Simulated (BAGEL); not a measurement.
**triplet C3H6: levels of theory compared**

Aim: a comparison of 5 runs (UHF/STO-3G, UHF/3-21G, ROHF/6-31G*, ROHF/cc-pVDZ, UHF/cc-pVDZ) of triplet C3H6. 

The calculation is run with BAGEL 1.2.2.

**Experimental background.**

These values are infrared band positions of propene formed by reaction, either in the gas phase or isolated in solid argon.

In the gas phase, propene produced from 2-propanol over heated alumina absorbs at 3092, 1652 and 920 cm⁻¹, alongside acetone [3]. The first two fit the antisymmetric =CH₂ stretch and the C=C stretch, and are the clearest to compare. The 920 cm⁻¹ band is less selective, because the =CH₂ wag and a skeletal mode with C–C stretching character lie close together there.

In argon at 4 K, propene from the pyrolysis of 2-cyclopentenone shows bands at 998 and 1044 cm⁻¹, identified by their match with literature spectra [2]. They probably correspond to the vinyl C–H out-of-plane bend and a methyl rock.

A band at 1027 cm⁻¹, seen in argon at 3.5 K after 254 nm irradiation, was assigned to a CC wagging mode of propene [1]. This is unusual, since the vinyl wagging modes normally lie near 990 and 910 cm⁻¹, and the assignment is doubtful as a benchmark.

Harmonic calculations should lie above the observed fundamentals through anharmonicity, by roughly 4–5% for the C–H stretch and 2% for the C=C stretch.

Sources

[1] "The enol of isobutyric acid" (2024, doi:10.1039/d4cc01140f)
[2] "Thermal Decomposition of 2-Cyclopentenone" (2024, doi:10.1021/acs.jpca.4c05532)
[3] "Na-Influenced Bulk and Surface Properties of the So-Called Iota(ι)-Alumina: Spectroscopy and Microscopy Studies" (2021, doi:10.3389/fchem.2021.633877)

The runs below aren't set against these values.

## (1) Starting point

C3H6 has 9 atoms, charge 0, and is taken as a triplet. SMILES of the parent species: `C=CC`. Geometry: relaxed at PBE0-D4/def2-TZVP. That shape belongs to the parent species and isn't relaxed for this state.

Bond lengths: C1–C2 1.325 Å, C2–C3 1.490 Å, C1–H4 1.086 Å, C1–H5 1.084 Å, C2–H6 1.088 Å, C3–H7 1.095 Å, C3–H8 1.095 Å, C3–H9 1.092 Å. Some angles: C1–C2–C3 125.1°, C1–C2–H6 118.7°, C3–C2–H6 116.2°, C2–C1–H4 121.4°, C2–C1–H5 121.6°, C2–C3–H7 111.0°, C2–C3–H8 111.0°, C2–C3–H9 111.5°, H4–C1–H5 117.0°, H7–C3–H8 106.6°.

## (2) A single-point energy at UHF/STO-3G (density fitting with qzvpp-jkfit) (run 1)

job.json

```json
{ "bagel" : [

{
  "title" : "molecule",
  "basis" : "sto-3g",
  "df_basis" : "qzvpp-jkfit",
  "angstrom" : true,
  "geometry" : [
    { "atom" : "C", "xyz" : [      -1.129400,       0.554100,      -0.580200 ] },
    { "atom" : "C", "xyz" : [       0.157600,       0.266300,      -0.447400 ] },
    { "atom" : "C", "xyz" : [       0.744900,      -0.543600,       0.656400 ] },
    { "atom" : "H", "xyz" : [      -1.864800,       0.202700,       0.137400 ] },
    { "atom" : "H", "xyz" : [      -1.495500,       1.149800,      -1.408200 ] },
    { "atom" : "H", "xyz" : [       0.857000,       0.641500,      -1.192300 ] },
    { "atom" : "H", "xyz" : [       1.261600,      -1.425300,       0.264300 ] },
    { "atom" : "H", "xyz" : [       1.490400,       0.033400,       1.212800 ] },
    { "atom" : "H", "xyz" : [      -0.021900,      -0.879100,       1.357300 ] }
  ]
},

{
  "title" : "uhf",
  "nopen" : 2
},

{
  "title" : "print",
  "file" : "orbitals.molden",
  "orbitals" : true
}

]}
```

Run with:

```sh
$ BAGEL_NUM_THREADS=1 BAGEL job.json > job.out
```

Output:

```text
* using 1 threads per process

  ===============================================================
  ===============================================================

  *** Geometry ***

  { "atom" : "C", "xyz" : [     -2.134257,      1.047097,     -1.096419 ] },
  { "atom" : "C", "xyz" : [      0.297821,      0.503234,     -0.845463 ] },
  { "atom" : "C", "xyz" : [      1.407657,     -1.027255,      1.240416 ] },
[... 5 lines of this table left out ...]
  { "atom" : "H", "xyz" : [     -0.041385,     -1.661258,      2.564925 ] },

  Number of auxiliary basis functions:      333

  Since a DF basis is specified, we compute 2- and 3-index integrals:
    o Being stored without compression. Storage requirement is 0.001 GB

  Number of basis functions:       21
  Number of electrons      :       24

    * METHOD: MOLECULE                             0.07

  *** Open-shell HF ***

  === Nuclear Repulsion ===
    70.9981208614

      * DIIS with orbital gradients will be used.

  === UHF iteration (sto-3g) ===
      0       -115.48877175          0.02124450           0.01
      1       -115.52103177          0.00624259           0.01
      2       -115.52496902          0.00202569           0.01
[... 9 lines of this table left out ...]
     12       -115.52605137          0.00000001           0.01
    * SCF iteration converged.

    * S^2 (UHF) is 2.0222

    * Permanent dipole moment:
           (   -0.016168,     0.009642,    -0.010983) a.u.

    * METHOD: UHF                                  0.14

    * METHOD: PRINT                                0.00

  ===============================================================
```

Run time: 0.34 s. Hardware: 1 thread of Arm Neoverse V1, shared host.

## (3) The energy at UHF/3-21G (density fitting with qzvpp-jkfit) (run 2)

input.json

```json
{ "bagel": [

{
  "title": "molecule",
  "basis": "3-21g",
  "df_basis": "qzvpp-jkfit",
  "angstrom": true,
  "geometry": [
    { "atom": "C", "xyz": [      -1.129400,       0.554100,      -0.580200 ] },
    { "atom": "C", "xyz": [       0.157600,       0.266300,      -0.447400 ] },
    { "atom": "C", "xyz": [       0.744900,      -0.543600,       0.656400 ] },
    { "atom": "H", "xyz": [      -1.864800,       0.202700,       0.137400 ] },
    { "atom": "H", "xyz": [      -1.495500,       1.149800,      -1.408200 ] },
    { "atom": "H", "xyz": [       0.857000,       0.641500,      -1.192300 ] },
    { "atom": "H", "xyz": [       1.261600,      -1.425300,       0.264300 ] },
    { "atom": "H", "xyz": [       1.490400,       0.033400,       1.212800 ] },
    { "atom": "H", "xyz": [      -0.021900,      -0.879100,       1.357300 ] }
  ]
},

{ "title": "uhf", "nopen": 2 },

{ "title": "print", "file": "orbitals.molden", "orbitals": true }

]}
```

Run with:

```sh
$ BAGEL_NUM_THREADS=1 BAGEL input.json > input.out
```

Output:

```text
* using 1 threads per process

  ===============================================================
  ===============================================================

  *** Geometry ***

  { "atom" : "C", "xyz" : [     -2.134257,      1.047097,     -1.096419 ] },
  { "atom" : "C", "xyz" : [      0.297821,      0.503234,     -0.845463 ] },
  { "atom" : "C", "xyz" : [      1.407657,     -1.027255,      1.240416 ] },
[... 5 lines of this table left out ...]
  { "atom" : "H", "xyz" : [     -0.041385,     -1.661258,      2.564925 ] },

  Number of auxiliary basis functions:      333

  Since a DF basis is specified, we compute 2- and 3-index integrals:
    o Being stored without compression. Storage requirement is 0.004 GB

  Number of basis functions:       39
  Number of electrons      :       24

    * METHOD: MOLECULE                             0.08

  *** Open-shell HF ***

  === Nuclear Repulsion ===
    70.9981208614

      * DIIS with orbital gradients will be used.

  === UHF iteration (3-21g) ===
      0       -116.21052834          0.04255977           0.02
      1       -116.27968170          0.01052444           0.02
      2       -116.28820648          0.00454466           0.02
[... 11 lines of this table left out ...]
     14       -116.29026542          0.00000001           0.02
    * SCF iteration converged.

    * S^2 (UHF) is 2.0213

    * Permanent dipole moment:
           (   -0.041395,     0.019242,    -0.019691) a.u.

    * METHOD: UHF                                  0.33

    * METHOD: PRINT                                0.00

  ===============================================================
```

Run time: 0.54 s. Hardware: 1 thread of Arm Neoverse V1, shared host.

Run 3 isn't shown in full; the table further down has it.

## (4) A single-point energy at ROHF/cc-pVDZ (density fitting with qzvpp-jkfit) (run 4)

hf.json

```json
{ "bagel": [

{
  "title": "molecule",
  "basis": "cc-pvdz.json",
  "df_basis": "qzvpp-jkfit",
  "angstrom": true,
  "geometry": [
    { "atom": "C", "xyz": [      -1.129400,       0.554100,      -0.580200 ] },
    { "atom": "C", "xyz": [       0.157600,       0.266300,      -0.447400 ] },
    { "atom": "C", "xyz": [       0.744900,      -0.543600,       0.656400 ] },
    { "atom": "H", "xyz": [      -1.864800,       0.202700,       0.137400 ] },
    { "atom": "H", "xyz": [      -1.495500,       1.149800,      -1.408200 ] },
    { "atom": "H", "xyz": [       0.857000,       0.641500,      -1.192300 ] },
    { "atom": "H", "xyz": [       1.261600,      -1.425300,       0.264300 ] },
    { "atom": "H", "xyz": [       1.490400,       0.033400,       1.212800 ] },
    { "atom": "H", "xyz": [      -0.021900,      -0.879100,       1.357300 ] }
  ]
},

{
  "title": "rohf",
  "nopen": 2
},

{
  "title": "print",
  "file": "orbitals.molden",
  "orbitals": true
}

]}
```

The basis set cc-pVDZ is read from a file made from the Basis Set Exchange's data (not shown).

Run with:

```sh
$ BAGEL_NUM_THREADS=1 BAGEL hf.json > hf.out
```

Output:

```text
* using 1 threads per process

  ===============================================================
  ===============================================================

  *** Geometry ***

  { "atom" : "C", "xyz" : [     -2.134257,      1.047097,     -1.096419 ] },
  { "atom" : "C", "xyz" : [      0.297821,      0.503234,     -0.845463 ] },
  { "atom" : "C", "xyz" : [      1.407657,     -1.027255,      1.240416 ] },
[... 5 lines of this table left out ...]
  { "atom" : "H", "xyz" : [     -0.041385,     -1.661258,      2.564925 ] },

  Number of auxiliary basis functions:      333

  Since a DF basis is specified, we compute 2- and 3-index integrals:
    o Being stored without compression. Storage requirement is 0.014 GB

  Number of basis functions:       72
  Number of electrons      :       24

    * METHOD: MOLECULE                             0.11

  *** Open-shell HF ***

  === Nuclear Repulsion ===
    70.9981208614

      * DIIS with orbital gradients will be used.

  === ROHF iteration (cc-pvdz.json) ===
      0       -116.81063793          0.03182297           0.05
      1       -116.92322283          0.01227059           0.05
      2       -116.93970462          0.00520814           0.05
[... 10 lines of this table left out ...]
     13       -116.94314724          0.00000001           0.05
    * SCF iteration converged.

    * S^2 (ROHF) is 2.0000

    * Permanent dipole moment:
           (   -0.057060,     0.019405,    -0.016138) a.u.

    * METHOD: ROHF                                 0.72

    * METHOD: PRINT                                0.01

  ===============================================================
```

It took 0.96 s on 1 thread of Arm Neoverse V1, shared host.

## (5) A single-point energy at UHF/cc-pVDZ (density fitting with qzvpp-jkfit) (run 5)

calc.json

```json
{ "bagel" : [

{
  "title" : "molecule",
  "basis" : "cc-pvdz.json",
  "df_basis" : "qzvpp-jkfit",
  "angstrom" : "true",
  "geometry" : [
    { "atom" : "C", "xyz" : [      -1.129400,       0.554100,      -0.580200 ] },
    { "atom" : "C", "xyz" : [       0.157600,       0.266300,      -0.447400 ] },
    { "atom" : "C", "xyz" : [       0.744900,      -0.543600,       0.656400 ] },
    { "atom" : "H", "xyz" : [      -1.864800,       0.202700,       0.137400 ] },
    { "atom" : "H", "xyz" : [      -1.495500,       1.149800,      -1.408200 ] },
    { "atom" : "H", "xyz" : [       0.857000,       0.641500,      -1.192300 ] },
    { "atom" : "H", "xyz" : [       1.261600,      -1.425300,       0.264300 ] },
    { "atom" : "H", "xyz" : [       1.490400,       0.033400,       1.212800 ] },
    { "atom" : "H", "xyz" : [      -0.021900,      -0.879100,       1.357300 ] }
  ]
},

{
  "title" : "uhf",
  "nopen" : 2
},

{
  "title" : "print",
  "file" : "orbitals.molden",
  "orbitals" : "true"
}

]}
```

The basis set cc-pVDZ is read from a file made from the Basis Set Exchange's data (not shown).

Run with:

```sh
$ BAGEL_NUM_THREADS=1 BAGEL calc.json > calc.out
```

Output:

```text
* using 1 threads per process

  ===============================================================
  ===============================================================

  *** Geometry ***

  { "atom" : "C", "xyz" : [     -2.134257,      1.047097,     -1.096419 ] },
  { "atom" : "C", "xyz" : [      0.297821,      0.503234,     -0.845463 ] },
  { "atom" : "C", "xyz" : [      1.407657,     -1.027255,      1.240416 ] },
[... 5 lines of this table left out ...]
  { "atom" : "H", "xyz" : [     -0.041385,     -1.661258,      2.564925 ] },

  Number of auxiliary basis functions:      333

  Since a DF basis is specified, we compute 2- and 3-index integrals:
    o Being stored without compression. Storage requirement is 0.014 GB

  Number of basis functions:       72
  Number of electrons      :       24

    * METHOD: MOLECULE                             0.11

  *** Open-shell HF ***

  === Nuclear Repulsion ===
    70.9981208614

      * DIIS with orbital gradients will be used.

  === UHF iteration (cc-pvdz.json) ===
      0       -116.81063793          0.03182297           0.04
      1       -116.93050606          0.01217081           0.04
      2       -116.94766164          0.00517459           0.04
[... 12 lines of this table left out ...]
     15       -116.95149259          0.00000001           0.05
    * SCF iteration converged.

    * S^2 (UHF) is 2.0207

    * Permanent dipole moment:
           (   -0.057330,     0.020394,    -0.017595) a.u.

    * METHOD: UHF                                  0.79

    * METHOD: PRINT                                0.01

  ===============================================================
```

It took 1.1 s on 1 thread of Arm Neoverse V1, shared host.

## (6) The series

| run | level | energy (Eh) | dipole moment (D) | ⟨S²⟩ | wall time |
| --- | --- | --- | --- | --- | --- |
| 1 | UHF/STO-3G (density fitting with qzvpp-jkfit) | -115.526051 | 0.06 | 2.022 | 0.34 s |
| 2 | UHF/3-21G (density fitting with qzvpp-jkfit) | -116.290265 | 0.13 | 2.021 | 0.54 s |
| 3 | ROHF/6-31G* (density fitting with qzvpp-jkfit, spherical functions) | -116.932091 | 0.10 | 2.000 | 0.73 s |
| 4 | ROHF/cc-pVDZ (density fitting with qzvpp-jkfit) | -116.943147 | 0.16 | 2.000 | 0.96 s |
| 5 | UHF/cc-pVDZ (density fitting with qzvpp-jkfit) | -116.951493 | 0.16 | 2.021 | 1.1 s |

## (7) What came out

```
            quantity          value
 run 5: total energy  -116.95149 Eh
run 5: dipole moment         0.16 D
         run 5: ⟨S²⟩          2.021
```

**Reading.** The dipole moment (its size) runs from 0.06 D (UHF/STO-3G) to 0.16 D (UHF/cc-pVDZ). In run 1 the basis is minimal, so the values are rough. All runs together took 3.6 s, the longest 1.1 s.
